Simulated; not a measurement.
In r²SCAN in a plane-wave PAW code, Pt in the fcc (Cu type) structure (Fm-3m) relaxes to a = 3.940 Å. Pt has 12 nearest neighbours from 2.79 Å (cuboctahedral).

Electronic character: metallic (no gap). Gap from r²SCAN with spin–orbit coupling: none (metallic).

An equation-of-state fit gives a bulk modulus of 2710 kbar. The relaxed-ion elastic constants in GPa are C11 = 334, C12 = 240, C44 = 72.0. The elastic constants imply a Debye temperature near 229 K.

Measured, for comparison: a (Å) 3.913 [static lattice; 0 K; as given in Daniel Mejia-Rodriguez, S. B. Trickey, Physical review. B. (2018), arXiv:1807.09216] against 3.940; B₀ (GPa) 289 [static lattice; 0 K; as given in H. Levämäki, M. P. J. Punkkinen, K. Kokko et al., Physical Review B (2014), arXiv:1402.3671] against 271; C11 (GPa) 358 [0 K or low temperature; 0 K; as given in Changle Li, Song Lu, Levente Vitos, Scripta Materialia (2021), arXiv:2102.01972] against 334. The calculation is for a static lattice.

Symmetry was held in the r²SCAN relaxation. No spin polarisation was allowed. As this level gives no gap, shear constants depend on the k-mesh and smearing (Fermi–Dirac, 0.1 eV here). On the denser mesh and wider smearing of the elastic run this cell carries a stress of 0.3 GPa. Scalar-relativistic: spin–orbit coupling is off unless named, which matters more the heavier the elements.

Potentials: the later of the program's two PAW sets.
